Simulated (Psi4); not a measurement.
**CHCl3 (chloroform) at HSE06/6-311+G(d,p)**

What is the vertical singlet–triplet gap of CHCl3 (chloroform) at HSE06/6-311+G**? 

The results are computed with Psi4 1.11.

3 further runs of the same task are left out: 1 that didn't finish, 2 set aside as unsound or not needed.

**What was measured.**

From NIST CCCBDB, for the gas: dipole moment 1.01 D.

How close the calculation comes is told below.

## 1. The system as given

CHCl3: 5 atoms, total charge 0, spin state singlet. As SMILES, `ClC(Cl)Cl`. Geometry: relaxed at PBE0-D4/def2-TZVP.

Bond lengths: Cl1–C2 1.759 Å, C2–Cl3 1.759 Å, C2–Cl4 1.759 Å, C2–H5 1.085 Å. Angles: Cl1–C2–Cl3 111.2°, Cl1–C2–Cl4 111.2°, Cl3–C2–Cl4 111.1°, Cl1–C2–H5 107.7°, Cl3–C2–H5 107.7°, Cl4–C2–H5 107.7°.

## 2. The energy at HSE06/6-311+G(d,p)

File job.inp:

```
memory 2.2 GB

molecule geom {
  Cl
  C 1 1.759017
  Cl 2 1.759099 1 111.15337
  Cl 2 1.759093 1 111.15318 3 124.3709
  H 2 1.084562 1 107.73859 4 117.81473
  symmetry c1
  no_reorient
  no_com
}

set reference rks
set puream true
set e_convergence 1e-09
set d_convergence 1e-08
set scf_type pk
set dft_radial_points 99
set dft_spherical_points 590

e_tot, wfn = energy("hse06/6-311+G**", return_wfn=True)
oeprop(wfn, "DIPOLE", "WIBERG_LOWDIN_INDICES", "MAYER_INDICES")
```

Launch:

```
psi4 -i job.inp -o job.out -n 1
```

job.out:

```text
[...]
  Running in c1 symmetry.
[...]
  Nuclear repulsion =  264.654438416684400
[...]
  Multiplicity = 1
[...]
  Nalpha       = 29
  Nbeta        = 29
[...]
    Number of basis functions: 118
[...]
   @RKS iter   1: -1418.83331898735696    1.05044e-01   3.28660e-03 DIIS/ADIIS
[...]
   @RKS iter  10: -1418.89449517145385    2.27374e-13   1.88200e-09 DIIS
[...]
    Orbital Energies [Eh]
    ---------------------
    Doubly Occupied:
       1A   -101.746453     2A   -101.746441     3A   -101.746440
       4A    -10.400792     5A     -9.550878     6A     -9.550867
       7A     -9.550844     8A     -7.286550     9A     -7.286536
      10A     -7.286535    11A     -7.275850    12A     -7.275836
      13A     -7.275836    14A     -7.275744    15A     -7.275730
      16A     -7.275730    17A     -0.971852    18A     -0.860829
      19A     -0.860813    20A     -0.664588    21A     -0.522609
      22A     -0.488928    23A     -0.488921    24A     -0.363026
      25A     -0.363024    26A     -0.334147    27A     -0.334140
      28A     -0.329608    29A     -0.314849
[...]
  @RKS Final Energy: -1418.89449517145385
   => Energetics <=
    Nuclear Repulsion Energy =            264.6544384166843997
    One-Electron Energy =               -2484.5618172267736554
    Two-Electron Energy =                 869.9466637805984419
    DFT Exchange-Correlation Energy =     -68.9337801419632115
    Empirical Dispersion Energy =           0.0000000000000000
    VV10 Nonlocal Energy =                  0.0000000000000000
    Total Energy =                      -1418.8944951714538547
[...]
 Multipole Moments:
 ------------------------------------------------------------------------------------
     Multipole            Electronic (a.u.)      Nuclear  (a.u.)        Total (a.u.)
 ------------------------------------------------------------------------------------
 L = 1.  Multiply by 2.5417464519 to convert [e a0] to [Debye]
 Dipole X            :          0.9897183           -1.3838614           -0.3941432
 Dipole Y            :         -0.5221307            0.7300744            0.2079436
 Dipole Z            :         -0.3580385            0.5003798            0.1423412
 Magnitude           :                                                    0.4678145
[...]
```

It took 20 s on 1 thread of Intel Xeon 6975P-C (Granite Rapids), shared host; peak memory 0.85 GiB.

## 3. The triplet at the same level

File chcl3.py:

```python
import psi4

psi4.set_memory(2200000000)
psi4.set_num_threads(1)
psi4.set_output_file('chcl3.out', False)

molecule = psi4.geometry("""
0 3
Cl    -0.671480     0.393200     1.545220
C      0.050100     0.086910    -0.029470
Cl     1.233860    -1.211460     0.056410
Cl    -1.182490    -0.256800    -1.236530
H      0.570000     0.988150    -0.335650
symmetry c1
no_reorient
no_com
""")

psi4.set_options({
    'reference': 'uks',
    'puream': True,
    'e_convergence': 1e-09,
    'd_convergence': 1e-08,
    'scf_type': 'pk',
    'dft_radial_points': 99,
    'dft_spherical_points': 590,
    'maxiter': 100,
})

e_tot = psi4.energy("hse06/6-311+G**")
print('E =', round(e_tot, 9))
```

Launch:

```
python chcl3.py
```

chcl3.out:

```text
[...]
  Running in c1 symmetry.
[...]
  Nuclear repulsion =  264.654464523761646
[...]
  Multiplicity = 3
[...]
  Nalpha       = 30
  Nbeta        = 28
[...]
    Number of basis functions: 118
[...]
   @UKS iter   1: -1418.56313288226193    3.75230e-01   4.16244e-03 ADIIS/DIIS
[...]
   @UKS iter  17: -1418.67234217027635   -2.81943e-11   3.00987e-09 DIIS
[...]
   @S^2 Observed:                2.005534627E+00
[...]
    Orbital Energies [Eh]
    ---------------------
    Alpha Occupied:
       1A   -101.772023     2A   -101.772019     3A   -101.771956
       4A    -10.341555     5A     -9.574229     6A     -9.574215
       7A     -9.574158     8A     -7.306973     9A     -7.306969
      10A     -7.306893    11A     -7.306878    12A     -7.306875
      13A     -7.306822    14A     -7.297447    15A     -7.297444
      16A     -7.297390    17A     -0.983218    18A     -0.883391
      19A     -0.883356    20A     -0.676917    21A     -0.526352
      22A     -0.501024    23A     -0.501023    24A     -0.394195
      25A     -0.394150    26A     -0.355193    27A     -0.354121
      28A     -0.354093    29A     -0.342735    30A     -0.100696
    Alpha Virtual:
[...]
  @UKS Final Energy: -1418.67234217027635
   => Energetics <=
    Nuclear Repulsion Energy =            264.6544645237616464
    One-Electron Energy =               -2483.6593404649643162
    Two-Electron Energy =                 869.2507083609651772
    DFT Exchange-Correlation Energy =     -68.9181745900392002
    Empirical Dispersion Energy =           0.0000000000000000
    VV10 Nonlocal Energy =                  0.0000000000000000
    Total Energy =                      -1418.6723421702763517
[...]
 Multipole Moments:
 ------------------------------------------------------------------------------------
     Multipole            Electronic (a.u.)      Nuclear  (a.u.)        Total (a.u.)
 ------------------------------------------------------------------------------------
 L = 1.  Multiply by 2.5417464519 to convert [e a0] to [Debye]
 Dipole X            :         18.4638526          -18.2760516            0.1878010
 Dipole Y            :         32.0095158          -31.6839230            0.3255928
 Dipole Z            :        -10.8711196           10.7605352           -0.1105844
 Magnitude           :                                                    0.3918020
[...]
```

The script printed:

```text
E = -1418.67234217
```

Wall time 38 s (1 thread of Intel Xeon 6975P-C (Granite Rapids), shared host); peak memory 0.86 GiB.

## 4. What came out

Level: HSE06/6-311+G**.

| quantity | value |
| --- | --- |
| singlet: total energy | -1418.89450 Eh |
| singlet: dipole moment | 1.19 D |
| singlet: HOMO energy | -8.57 eV |
| singlet: LUMO energy | -1.39 eV |
| singlet: HOMO–LUMO gap | 7.18 eV |
| triplet: total energy | -1418.67234 Eh |
| triplet: dipole moment | 1.00 D |
| triplet: HOMO energy (highest over α and β) | -2.74 eV |
| triplet: ⟨S²⟩ | 2.006 |
| vertical energy of the triplet above the singlet | 6.045 eV |

What this shows: At this shape the triplet lies 6.05 eV (583 kJ/mol) above the singlet. At HSE06/6-311+G**: Experiment gives 1.01 D for the dipole moment (NIST CCCBDB), so the computed value is 0.18 D (18 %) too high.
